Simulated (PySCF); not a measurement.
**Computed and published core binding energies of `C#C`**

Measured values to reproduce (core binding energies): C 1s of C1/C2 291.14 eV [1]; C 1s of C1/C2 291.14 eV [2]; C 1s of C1/C2 291.25 eV [4]; C 1s of C1/C2 291.25 eV [5]; C 1s of C1/C2 291.25 eV [6]; C 1s of C1/C2 291.25 eV [7]. Sources and the comparison follow the method.

Species: C2H2.
Cartesian coordinates in Å at the PBE0-D3(BJ)/def2-SVP level; atoms count from 1:
```
atom  x, y, z in Å
C1    -0.5471    0.0113   -0.2113
C2     0.5890   -0.0552    0.1958
H3    -1.5585    0.0734   -0.5704
H4     1.5998   -0.1199    0.5555
```

Method used: delta-SCF UKS SCAN, pcX-2 on the ionised atom, pcseg-1 elsewhere, spin-free X2C in PySCF 2.14.0. Vertical ΔSCF values, vacuum level as zero.

| atom | environment | level | this calculation (eV) | reference (eV) | difference (eV) | source |
| --- | --- | --- | --- | --- | --- | --- |
| C1/C2 | terminal alkyne carbon | C 1s | 291.26 | 291.14 | +0.12 | [1] |
| C1/C2 | terminal alkyne carbon | C 1s | 291.26 | 291.14 | +0.12 | [2] |
| C1/C2 | terminal alkyne carbon | C 1s | 291.26 | 291.17 | +0.09 | [3] |
| C1/C2 | terminal alkyne carbon | C 1s | 291.26 | 291.25 | +0.01 | [4] |
| C1/C2 | terminal alkyne carbon | C 1s | 291.26 | 291.25 | +0.01 | [5] |
| C1/C2 | terminal alkyne carbon | C 1s | 291.26 | 291.25 | +0.01 | [6] |
| C1/C2 | terminal alkyne carbon | C 1s | 291.26 | 291.25 | +0.01 | [7] |
| C1/C2 | terminal alkyne carbon | C 1s | 291.26 | 291.28 | -0.02 | [8] |
| C1/C2 | terminal alkyne carbon | C 1s | 291.26 | 291.31 | -0.05 | [9] |
| C1/C2 | terminal alkyne carbon | C 1s | 291.26 | 292.72 | -1.46 | [10] |

[1] measured, gas; Arias-Martinez, Cunha, Oosterbaan, Lee, Head-Gordon, Phys. Chem. Chem. Phys. 2022, 24, 20728 (arXiv:2204.13056)
[2] measured, gas; Zheng, Zhang, Jin, Southworth, Cheng, Phys. Chem. Chem. Phys. 2022, 24, 13587
[3] computed, CVS-FCI/ACVQZ, gas; Reference energies for non-relativistic core ionization potentials, arXiv:2604.05920 Note: vertical, non-relativistic; basis ACVQZ (aug-cc-pCVXZ family as the paper defines it).
[4] measured, gas; Saethre, Berrah, Bozek, Boerve, Carroll, Kukk, Gard, Winter, Thomas, J. Am. Chem. Soc. 2001, 123, 10729 Note: vertical.
[5] measured, gas; Wang, Chong, Molecules 2025, 30, 2887 (The role of exchange energy in modeling core-electron binding energies of strongly polar bonds) Note: vertical.
[6] measured, gas; CORE65 (Golze, Keller, Rinke, J. Phys. Chem. Lett. 2020, 11, 1840), as tabulated in Jana, Herbert, J. Chem. Phys. 2023, 158, 094111, SI
[7] measured, gas; Reference energies for non-relativistic core ionization potentials, arXiv:2604.05920
[8] computed, CVS-FCI/ACVTZ, gas; Reference energies for non-relativistic core ionization potentials, arXiv:2604.05920 Note: vertical, non-relativistic; basis ACVTZ (aug-cc-pCVXZ family as the paper defines it).
[9] computed, CVS-ΔCCSD(T)+ΔCVS, SFX2C-1e, CBS(cc-pCVXZ, X=T,Q,5), gas; Zheng, Zhang, Jin, Southworth, Cheng, Phys. Chem. Chem. Phys. 2022, 24, 13587
[10] computed, CVS-FCI/ACVDZ, gas; Reference energies for non-relativistic core ionization potentials, arXiv:2604.05920 Note: vertical, non-relativistic; basis ACVDZ (aug-cc-pCVXZ family as the paper defines it).

Q: How well does this level of theory reproduce the measurements here?

A: Over the 2 different measured values (1 distinct line) the mean signed difference is +0.06 eV, the mean unsigned one 0.06 eV and the largest 0.12 eV; the computed references in the table aren't counted. The calculation is vertical and has no vibrational structure, and measured positions depend on the energy calibration.

The first atom of each set that the bonding makes equivalent was ionised and stands for the set. Spin contamination (⟨S²⟩ against 0.75 for a pure doublet) is marked for C 1s of C1/C2 (0.87), which makes this value less certain. Isolated species at its PBE0-D3(BJ)/def2-SVP geometry, gas phase.

The PySCF run behind this (4 atoms in its input) took 1.2 s of wall time on one thread of AMD EPYC 7R43, with a peak memory of 0.34 GiB. The host was shared, so the time is rough.
